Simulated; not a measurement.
# Property card for Mg

Mg:
```yaml
crystal:
  lattice:
    - [3.15102, 0.00000, 0.00000]
    - [-1.57551, 2.72886, 0.00000]
    - [0.00000, 0.00000, 5.04801]
  atoms:
    - { symbol: Mg, position: [0.33333, 0.66667, 0.75000] }
    - { symbol: Mg, position: [0.66667, 0.33333, 0.25000] }
```

Space group P6_3/mmc (No. 194), hcp (Mg type); conventional cell a = b = 3.151 Å, c = 5.048 Å, α = β = 90.00°, γ = 120.00°.

Method: plane-wave PAW PBE+D3(BJ). Structure relaxed to zero pressure with the same functional. Other levels are named where they apply.

**Cell and energy**

```json
{
 "volume_per_atom": "21.70 Å³",
 "density": "1.86 g/cm³"
}
```

**Electronic structure**

```json
{
  "electronic_character": "metallic (no gap)",
  "Density of states at the Fermi level": "0.39 states/eV per atom (mean over ±0.08 eV)"
}
```

**Mechanics**

```json
{
 "Bulk modulus (Birch–Murnaghan fit)": "39.8 GPa",
 "Pressure derivative B′": "4.0",
 "Elastic constants (relaxed ions, GPa)": "C11 = 68.9, C12 = 27.9, C13 = 22.0, C33 = 79.2, C44 = 21.7",
 "mechanical_stability": "stable (all eigenvalues of C positive)",
 "hill_bulk_and_shear_moduli": "40.1 and 22.3 GPa",
 "Young's modulus": "56.4 GPa",
 "Poisson's ratio": "0.27",
 "debye_temperature_from_the_elastic_constants": "411 K"
}
```

Measured values beside these (the calculation is for a static lattice, so differences also hold thermal and zero-point effects unless the basis says static lattice):

| quantity | measured | PBE+D3(BJ) | basis and source |
|---|---|---|---|
| V (Å³/atom) | 22.65 | 21.70 | static lattice; 0 K; as given in K. Lejaeghere, V. Van Speybroeck, G. Van Oost et al., Critical reviews in solid state and materials sciences (2013), arXiv:1204.2733 |
| B₀ (GPa) | 38.6 | 39.8 | static lattice; 0 K; as given in K. Lejaeghere, V. Van Speybroeck, G. Van Oost et al., Critical reviews in solid state and materials sciences (2013), arXiv:1204.2733 |
| C11 (GPa) | 63.5 | 68.9 | 0 K or low temperature; 0 K; extrapolated to 0 K; zero-point effects included; as given in arXiv:2305.03577 |
| C12 (GPa) | 25.9 | 27.9 | 0 K or low temperature; 0 K; extrapolated to 0 K; zero-point effects included; as given in arXiv:2305.03577 |
| C13 (GPa) | 21.7 | 22.0 | 0 K or low temperature; 0 K; extrapolated to 0 K; zero-point effects included; as given in arXiv:2305.03577 |
| C33 (GPa) | 66.5 | 79.2 | 0 K or low temperature; 0 K; extrapolated to 0 K; zero-point effects included; as given in arXiv:2305.03577 |
| C44 (GPa) | 18.4 | 21.7 | 0 K or low temperature; 0 K; extrapolated to 0 K; zero-point effects included; as given in arXiv:2305.03577 |

The PBE+D3(BJ) relaxation kept the symmetry of its start. The pairwise dispersion correction was not fitted to metals. As this level gives no gap, shear constants depend on the k-mesh and smearing (Fermi–Dirac, 0.1 eV here). Axis ratios of metals converge slowly with the k-mesh, so a and c are less sure than the volume. On the denser mesh and wider smearing of the elastic run this cell carries a stress of 0.5 GPa.

Potentials: the later of the program's two PAW sets.
